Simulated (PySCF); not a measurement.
**One shape, several levels: C3H6 (propene)**

Aim: a comparison of 6 runs (HF/STO-3G, HF/def2-SVP, B3LYP/6-31G*, B2PLYP/def2-SVP, PBE0/def2-SVP, PBE0/def2-TZVP) of C3H6 (propene). The job is set up through a Python script.

The results are computed with PySCF 2.14.0.

**What is known from experiment.**

These values are infrared band positions of propene formed by reaction, either in the gas phase or isolated in solid argon.

In the gas phase, propene produced from 2-propanol over heated alumina absorbs at 3092, 1652 and 920 cm⁻¹, alongside acetone [3]. The first two fit the antisymmetric =CH₂ stretch and the C=C stretch, and are the clearest to compare. The 920 cm⁻¹ band is less selective, because the =CH₂ wag and a skeletal mode with C–C stretching character lie close together there.

In argon at 4 K, propene from the pyrolysis of 2-cyclopentenone shows bands at 998 and 1044 cm⁻¹, identified by their match with literature spectra [2]. They probably correspond to the vinyl C–H out-of-plane bend and a methyl rock.

A band at 1027 cm⁻¹, seen in argon at 3.5 K after 254 nm irradiation, was assigned to a CC wagging mode of propene [1]. This is unusual, since the vinyl wagging modes normally lie near 990 and 910 cm⁻¹, and the assignment is doubtful as a benchmark.

Harmonic calculations should lie above the observed fundamentals through anharmonicity, by roughly 4–5% for the C–H stretch and 2% for the C=C stretch.

Sources

[1] "The enol of isobutyric acid" (2024, doi:10.1039/d4cc01140f)
[2] "Thermal Decomposition of 2-Cyclopentenone" (2024, doi:10.1021/acs.jpca.4c05532)
[3] "Na-Influenced Bulk and Surface Properties of the So-Called Iota(ι)-Alumina: Spectroscopy and Microscopy Studies" (2021, doi:10.3389/fchem.2021.633877)

This is context; the session makes no direct comparison.

### Step 1. The molecule

C3H6 has 9 atoms, charge 0, and is taken as a singlet. As SMILES, `C=CC`. Geometry: relaxed at PBE0-D4/def2-TZVP.

Bond lengths: C1–C2 1.325 Å, C2–C3 1.490 Å, C1–H4 1.086 Å, C1–H5 1.084 Å, C2–H6 1.088 Å, C3–H7 1.095 Å, C3–H8 1.095 Å, C3–H9 1.092 Å. Some angles: C1–C2–C3 125.1°, C1–C2–H6 118.7°, C3–C2–H6 116.2°, C2–C1–H4 121.4°, C2–C1–H5 121.6°, C2–C3–H7 111.0°, C2–C3–H8 111.0°, C2–C3–H9 111.5°, H4–C1–H5 117.0°, H7–C3–H8 106.6°.

### Step 2. Energy and forces at HF/STO-3G (run 1)

input.py reads:

```python
from pyscf import gto

mol = gto.Mole()
mol.atom = '''
C       -1.129400       0.554100      -0.580200
C        0.157600       0.266300      -0.447400
C        0.744900      -0.543600       0.656400
H       -1.864800       0.202700       0.137400
H       -1.495500       1.149800      -1.408200
H        0.857000       0.641500      -1.192300
H        1.261600      -1.425300       0.264300
H        1.490400       0.033400       1.212800
H       -0.021900      -0.879100       1.357300
'''
mol.max_memory = 1860
mol.verbose = 4
mol.spin = 0
mol.basis = 'sto-3g'
mol.build()

calc0 = mol.RHF()
calc0.conv_tol = 1e-10
calc0.kernel()
if not calc0.converged:
    calc0 = calc0.newton().run(calc0.mo_coeff, calc0.mo_occ)

e_tot = calc0.e_tot
print('E = %.10f Eh' % e_tot)
grad = calc0.nuc_grad_method().kernel()
dip = calc0.dip_moment()
pop, q = calc0.mulliken_pop()
```

Command:

```
$ OMP_NUM_THREADS=1 python input.py
```

Output:

```text
PySCF version 2.14.0

[... 61 lines left out ...]
converged SCF energy = -115.658968681508
[... 12 lines left out ...]
Dipole moment(X, Y, Z, Debye):  0.22282, -0.09403,  0.09102
[... 31 lines left out ...]
charge of    8H =      0.06443
```

Run time: 0.95 s. Hardware: 1 thread of Arm Neoverse V2, shared host; peak memory 0.12 GiB.

### Step 3. Energy and gradient at HF/def2-SVP (run 2)

run.py reads:

```python
from pyscf import gto, scf

mol = gto.M(
    atom='''
C   -1.129400   0.554100  -0.580200
C    0.157600   0.266300  -0.447400
C    0.744900  -0.543600   0.656400
H   -1.864800   0.202700   0.137400
H   -1.495500   1.149800  -1.408200
H    0.857000   0.641500  -1.192300
H    1.261600  -1.425300   0.264300
H    1.490400   0.033400   1.212800
H   -0.021900  -0.879100   1.357300
''',
    spin=0,
    basis='def2-svp',
    max_memory=1860,
    verbose=3,
)

mf = scf.RHF(mol)
mf.conv_tol = 1e-10
mf.kernel()
if not mf.converged:
    mf = mf.newton().run(mf.mo_coeff, mf.mo_occ)

etot = mf.e_tot
print(f'total energy: {etot:.8f} hartree')
grad = mf.nuc_grad_method().kernel()
dip = mf.dip_moment()
pop, q = mf.mulliken_pop()
```

Command:

```
$ OMP_NUM_THREADS=1 python run.py
```

Output:

```text
converged SCF energy = -116.989931177287
total energy: -116.98993118 hartree
[... 8 lines left out ...]
Dipole moment(X, Y, Z, Debye):  0.32219, -0.13616,  0.13190
[... 82 lines left out ...]
charge of    8H =      0.03273
```

Run time: 2.6 s. Hardware: 1 thread of Arm Neoverse V2, shared host; peak memory 0.14 GiB.

Runs 3 to 5 aren't shown in full; the table further down has their settings and results.

### Step 4. Energy and gradient at PBE0/def2-TZVP (run 6)

run.py reads:

```python
from pyscf import gto, dft

molecule = gto.Mole()
molecule.atom = '''
C     -2.134257     1.047097    -1.096419
C      0.297821     0.503234    -0.845463
C      1.407657    -1.027255     1.240416
H     -3.523961     0.383047     0.259648
H     -2.826085     2.172807    -2.661112
H      1.619495     1.212259    -2.253120
H      2.384078    -2.693427     0.499455
H      2.816448     0.063117     2.291860
H     -0.041385    -1.661258     2.564925
'''
molecule.basis = 'def2-tzvp'
molecule.unit = 'bohr'
molecule.verbose = 4
molecule.max_memory = 1860
molecule.charge = 0
molecule.build()

calc0 = dft.RKS(molecule, xc='pbe0')
calc0.conv_tol = 1e-10
calc0.grids.level = 5
calc0.kernel()
if not calc0.converged:
    calc0 = calc0.newton().run(calc0.mo_coeff, calc0.mo_occ)

e_tot = calc0.e_tot
print('E = %.10f Eh' % e_tot)
grad = calc0.nuc_grad_method().kernel()
dip = calc0.dip_moment()
pop, q = calc0.mulliken_pop()
```

Command:

```
$ OMP_NUM_THREADS=1 python run.py
```

Output:

```text
PySCF version 2.14.0

[... 76 lines left out ...]
converged SCF energy = -117.796415669358
[... 13 lines left out ...]
Dipole moment(X, Y, Z, Debye):  0.35354, -0.15788,  0.15778
[... 139 lines left out ...]
charge of    8H =      0.11831
```

Run time: 44 s. Hardware: 1 thread of Arm Neoverse V2, shared host; peak memory 1.4 GiB.

### Step 5. All runs side by side

| run | level | integration grid | task | energy (Eh) | dipole moment (D) | HOMO energy (eV) | LUMO energy (eV) | wall time |
| --- | --- | --- | --- | --- | --- | --- | --- | --- |
| 1 | HF/STO-3G | – | gradient | -115.658969 | 0.26 | -8.40 | 8.81 | 0.95 s |
| 2 | HF/def2-SVP | – | gradient | -116.989931 | 0.37 | -9.81 | 4.82 | 2.6 s |
| 3 | B3LYP/6-31G* (spherical functions) | 5 | gradient | -117.904974 | 0.36 | -6.81 | 0.83 | 12 s |
| 4 | B2PLYP/def2-SVP | 5 | energy | -117.672772 | 0.39 | -8.21 | 2.28 | 11 s |
| 5 | PBE0/def2-SVP | 5 | gradient | -117.668777 | 0.42 | -7.31 | 0.71 | 15 s |
| 6 | PBE0/def2-TZVP | 5 | gradient | -117.796416 | 0.42 | -7.37 | 0.46 | 44 s |

### Step 6. Summary of results

```
                       quantity          value
            run 6: total energy  -117.79642 Eh
           run 6: dipole moment         0.42 D
             run 6: HOMO energy       -7.37 eV
             run 6: LUMO energy        0.46 eV
           run 6: HOMO–LUMO gap        7.83 eV
run 6: largest force on an atom     0.005 eV/Å
```

What this shows: The dipole moment (its size) runs from 0.26 D (HF/STO-3G) to 0.42 D (PBE0/def2-TZVP). The two ends differ in method and basis. The HOMO–LUMO gap runs from 7.64 eV (B3LYP/6-31G*) to 17.22 eV (HF/STO-3G). Totals of different functionals can't be ranked against each other. In run 1 the basis is minimal, so the values are rough. All runs together took 86 s, the longest 44 s.
